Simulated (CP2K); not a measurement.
# r2SCAN/6-311+G(d,p) run of PF3 (phosphorus trifluoride)

What is the energy change on altering one bond length of PF3 (phosphorus trifluoride) at r2SCAN/6-311+G**? 

The results are computed with CP2K 2026.2.

**Measured values to compare with.**

From NIST CCCBDB, for the gas: dipole moment 1.03 D.

The results are compared with them further down.

## Step 1: The molecule

PF3 has 4 atoms, charge 0, and is taken as a singlet. SMILES: `FP(F)F`. The shape is that of a PBE0-D4/def2-TZVP optimisation.

Bond lengths: F1–P2 1.572 Å, P2–F3 1.572 Å, P2–F4 1.572 Å. Angles: F1–P2–F3 97.6°, F1–P2–F4 97.6°, F3–P2–F4 97.6°.

## Step 2: A single-point energy at r2SCAN/6-311+G(d,p)

Contents of molecule.inp:

```
&GLOBAL
  PROJECT_NAME molecule
  RUN_TYPE ENERGY
  PRINT_LEVEL MEDIUM
&END

&FORCE_EVAL
  METHOD Quickstep
  &DFT
    BASIS_SET_FILE_NAME ./6_311pgss.basis
    POTENTIAL_FILE_NAME POTENTIAL
    &QS
      METHOD GAPW
      EPS_DEFAULT 1.0E-10
    &END
    &MGRID
      CUTOFF 280
      REL_CUTOFF 50
      NGRIDS 4
    &END
    ! cluster boundary conditions
    &POISSON
      PERIODIC NONE
      POISSON_SOLVER WAVELET
    &END
    &SCF
      SCF_GUESS ATOMIC
      EPS_SCF 1.0E-07
      MAX_SCF 80
      ADDED_MOS 3
      &DIAGONALIZATION
        ALGORITHM STANDARD
      &END
      &MIXING
        METHOD PULAY_MIXING
        ALPHA 0.4
        NBUFFER 8
      &END
    &END
    &XC
      &XC_FUNCTIONAL
        &MGGA_X_R2SCAN
        &END
        &MGGA_C_R2SCAN
        &END
      &END
    &END
    ! extra output
    &PRINT
      &MOMENTS
        PERIODIC F
        REFERENCE COM
        MAX_MOMENT 1
      &END
      &MO ON
        ENERGIES T
        OCCUPATION_NUMBERS T
        NDIGITS 6
        &EACH
          QS_SCF 0
        &END
        ADD_LAST NUMERIC
      &END
      &LOWDIN ON
      &END
      &HIRSHFELD OFF
      &END
    &END
  &END
  &SUBSYS
    &CELL
      ABC 13.5 13.5 13.5
      PERIODIC NONE
    &END
    &COORD
      UNIT bohr
      F      1.5767875    -1.2532664     1.6525655
      P     -0.5621935     0.5945078     0.7413396
      F     -2.0067002    -1.3161942    -1.0145940
      F      0.9921062     1.9751417    -1.3795001
    &END
    &TOPOLOGY
      &CENTER_COORDINATES
      &END
    &END
    &KIND F
      BASIS_SET 6-311pGss
      POTENTIAL ALL
      LEBEDEV_GRID 194
      RADIAL_GRID 100
    &END
    &KIND P
      BASIS_SET 6-311pGss
      POTENTIAL ALL
      LEBEDEV_GRID 194
      RADIAL_GRID 100
    &END
  &END
&END
```

Run with:

```bash
OMP_NUM_THREADS=1 cp2k.psmp -i molecule.inp -o molecule.out
```

Standard output:

```text
CP2K| version string:                                       CP2K version 2026.2
[...]
 GLOBAL| Method name                                                        CP2K
[...]
 GLOBAL| Run type                                                         ENERGY
[...]
 DFT| Spin restricted Kohn-Sham (RKS) calculation                            RKS
 DFT| Multiplicity                                                             1
[...]
 DFT| Charge                                                                   0
[...]
 FUNCTIONAL| MGGA_X_R2SCAN:
[...]
 FUNCTIONAL| MGGA_C_R2SCAN:
[...]
 QS| Method:                                                                GAPW
[...]
 QS| Density cutoff [a.u.]:                                                140.0
[...]
 QS| Relative density cutoff [a.u.]:                                        25.0
[...]
                             - Atoms:                                          4
[...]
                             - Spherical basis functions:                     96
[...]
 Number of electrons:                                                         42
[...]
     1 NoMix/Diag. 0.40E+00    3.8     1.21398208      -641.4547731312 -6.41E+02
[...]
    27 Pulay/Diag. 0.40E+00    3.9     0.00000001      -640.9204213126  6.22E-08
  *** SCF run converged in    27 steps ***
[...]
  Overlap energy of the core charge distribution:               0.00000010096508
  Self energy of the core charge distribution:               -461.29790893607498
  Core Hamiltonian energy:                                   -207.41523666864268
  Hartree energy:                                              63.13498324795605
  Exchange-correlation energy:                                -16.33269142393632
[...]
                     Mulliken Population Analysis
 #  Atom  Element  Kind  Atomic population                           Net charge
       1     F        1          9.189290                             -0.189290
       2     P        2         14.431298                              0.568702
       3     F        1          9.189511                             -0.189511
       4     F        1          9.189900                             -0.189900
 # Total charge                             42.000000                  0.000000
[...]
  Dipole moment [Debye]
    X= -0.6124461E+00 Y=  0.6475443E+00 Z=  0.8056685E+00  Total=      1.2014597
 ENERGY| Total FORCE_EVAL ( QS ) energy [hartree]           -640.920421312608028
[...]
```

Run time: 99 s. Hardware: 1 thread of Arm Neoverse V1, shared host; peak memory 1.7 GiB.

## Step 3: The distorted shape, same level

Contents of qs.inp:

```
&GLOBAL
 PROJECT_NAME qs
 RUN_TYPE ENERGY
 PRINT_LEVEL MEDIUM
&END GLOBAL

&FORCE_EVAL
 METHOD QS
 &DFT
  BASIS_SET_FILE_NAME ./6_311pgss.basis
  POTENTIAL_FILE_NAME POTENTIAL
  &QS
   METHOD GAPW
   EPS_DEFAULT 1.0E-10
  &END QS
  &MGRID
   CUTOFF 280
   REL_CUTOFF 50
   NGRIDS 4
  &END MGRID
  &POISSON
   PERIODIC NONE
   POISSON_SOLVER WAVELET
  &END POISSON
  # self-consistent field
  &SCF
   SCF_GUESS ATOMIC
   EPS_SCF 1.0E-06
   MAX_SCF 40
   &OT
    MINIMIZER DIIS
    PRECONDITIONER FULL_ALL
   &END OT
   &OUTER_SCF
    EPS_SCF 1.0E-06
    MAX_SCF 8
   &END OUTER_SCF
  &END SCF
  &XC
   &XC_FUNCTIONAL
    &MGGA_X_R2SCAN
    &END MGGA_X_R2SCAN
    &MGGA_C_R2SCAN
    &END MGGA_C_R2SCAN
   &END XC_FUNCTIONAL
  &END XC
  &PRINT
   &MOMENTS
    PERIODIC F
    REFERENCE COM
    MAX_MOMENT 1
   &END MOMENTS
   &MO_CUBES
    NLUMO 5
    NHOMO -1
    WRITE_CUBE F
   &END MO_CUBES
   &LOWDIN ON
   &END LOWDIN
   &HIRSHFELD OFF
   &END HIRSHFELD
  &END PRINT
 &END DFT
 # structure
 &SUBSYS
  &CELL
   ABC 13.8 13.8 13.8
   PERIODIC NONE
  &END CELL
  &COORD
   UNIT bohr
   F      0.7995960    -1.9436192     2.7130420
   P     -1.3393850    -0.0958450     1.8018161
   F     -2.7838916    -2.0065471     0.0458826
   F      0.9921062     1.9751417    -1.3795001
  &END COORD
  &TOPOLOGY
   &CENTER_COORDINATES
   &END CENTER_COORDINATES
  &END TOPOLOGY
  &KIND F
   BASIS_SET 6-311pGss
   POTENTIAL ALL
   LEBEDEV_GRID 194
   RADIAL_GRID 100
  &END KIND
  &KIND P
   BASIS_SET 6-311pGss
   POTENTIAL ALL
   LEBEDEV_GRID 194
   RADIAL_GRID 100
  &END KIND
 &END SUBSYS
&END FORCE_EVAL
```

Run with:

```bash
OMP_NUM_THREADS=1 cp2k.psmp qs.inp > qs.out
```

Standard output:

```text
CP2K| version string:                                       CP2K version 2026.2
[...]
 GLOBAL| Method name                                                        CP2K
[...]
 GLOBAL| Run type                                                         ENERGY
[...]
 DFT| Spin restricted Kohn-Sham (RKS) calculation                            RKS
 DFT| Multiplicity                                                             1
[...]
 DFT| Charge                                                                   0
[...]
 FUNCTIONAL| MGGA_X_R2SCAN:
[...]
 FUNCTIONAL| MGGA_C_R2SCAN:
[...]
 QS| Method:                                                                GAPW
[...]
 QS| Density cutoff [a.u.]:                                                140.0
[...]
 QS| Relative density cutoff [a.u.]:                                        25.0
[...]
                             - Atoms:                                          4
[...]
                             - Spherical basis functions:                     96
[...]
 Number of electrons:                                                         42
[...]
     1 OT DIIS     0.15E+00    4.5     0.33890533      -616.9682186752 -6.17E+02
[...]
     7 OT DIIS     0.15E+00    4.2     0.00000043      -640.8304347598 -2.02E-10
  *** SCF run converged in     7 steps ***
[...]
  Overlap energy of the core charge distribution:               0.00000006729464
  Self energy of the core charge distribution:               -461.29790893607498
  Core Hamiltonian energy:                                   -207.97163806051742
  Hartree energy:                                              63.55581054396087
  Exchange-correlation energy:                                -16.14030051185616
[...]
                     Mulliken Population Analysis
 #  Atom  Element  Kind  Atomic population                           Net charge
       1     F        1          9.085693                             -0.085693
       2     P        2         14.364243                              0.635757
       3     F        1          9.085781                             -0.085781
       4     F        1          9.464283                             -0.464283
 # Total charge                             42.000000                  0.000000
[...]
  Dipole moment [Debye]
    X= -0.2714469E+01 Y= -0.1394619E+01 Z=  0.3680112E+01  Total=      4.7808502
[...]
 WARNING : did not converge in ot_eigensolver
 number of iterations          299  exceeded maximum
 current gradient / target gradient   8.8652495581892300E-004  /    1.0000000000000001E-005
[...]
 HOMO - LUMO gap [eV] :    3.093116
 ENERGY| Total FORCE_EVAL ( QS ) energy [hartree]           -640.830434759792524
[...]
```

It took 3.3 min on 1 thread of Arm Neoverse V1, shared host; peak memory 1.2 GiB.

## Step 4: Results

At r2SCAN/6-311+G**:

```
                                                         quantity          value
                                        first shape: total energy  -640.92042 Eh
                                       first shape: dipole moment         1.20 D
                                         first shape: HOMO energy       -8.32 eV
                                         first shape: LUMO energy       -1.10 eV
                                       first shape: HOMO–LUMO gap        7.22 eV
                                    distorted shape: total energy  -640.83043 Eh
                                   distorted shape: dipole moment         4.78 D
                                     distorted shape: HOMO energy       -7.93 eV
                                     distorted shape: LUMO energy       -4.84 eV
                                   distorted shape: HOMO–LUMO gap        3.09 eV
energy change with the P2–F4 bond stretched from 1.572 to 2.357 Å       2.449 eV
```

With the P2–F4 bond stretched from 1.572 to 2.357 Å the energy rises by 2.45 eV (56 kcal/mol). The first shape isn't relaxed at this level, so the change isn't measured from a minimum. A restricted reference can't describe the breaking bond well at this length. Experiment gives 1.03 D for the dipole moment (NIST CCCBDB), so the computed value is 0.17 D (17 %) too high.
